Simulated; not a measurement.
In the unnamed program at the r²SCAN level (PAW), SrTe in the rock salt structure (Fm-3m) relaxes to a = 6.706 Å. Sr has 6 nearest neighbours from 3.35 Å (octahedral); Te has 6 nearest neighbours from 3.35 Å (octahedral). Its formation energy from the elements is -2.05 eV/atom, with no fitted shifts.

It is gapped at this level: 2.17 eV (indirect). The valence maximum lies at Γ and the conduction minimum at X (3 equivalent valleys). HSE06 on the same cell gives 2.49 eV. Gap from r²SCAN with spin–orbit coupling: 1.90 eV. Electrons at the band edge weigh 0.26, 0.26, 1.3 mₑ (principal values).

The bulk modulus is 34.9 GPa. Bader charges are Sr +1.50, Te -1.50 e.

Measured, for comparison: a (Å) 6.659 [temperature not stated; as given in S. C. Rakesh Roshan, N. Yedukondalu, Rajmohan Muthaiah et al., ACS Applied Energy Materials (2021), arXiv:2110.13857] against 6.706; B₀ (GPa) 39.5 [temperature not stated; as given in S. C. Rakesh Roshan, N. Yedukondalu, Rajmohan Muthaiah et al., ACS Applied Energy Materials (2021), arXiv:2110.13857] against 34.9. The calculation is for a static lattice.

Symmetry was held in the r²SCAN relaxation. The references are the lowest solids computed at this level, not always the standard phases. Spin–orbit coupling is left out wherever it is not named.

Potentials: the later of the program's two PAW sets.
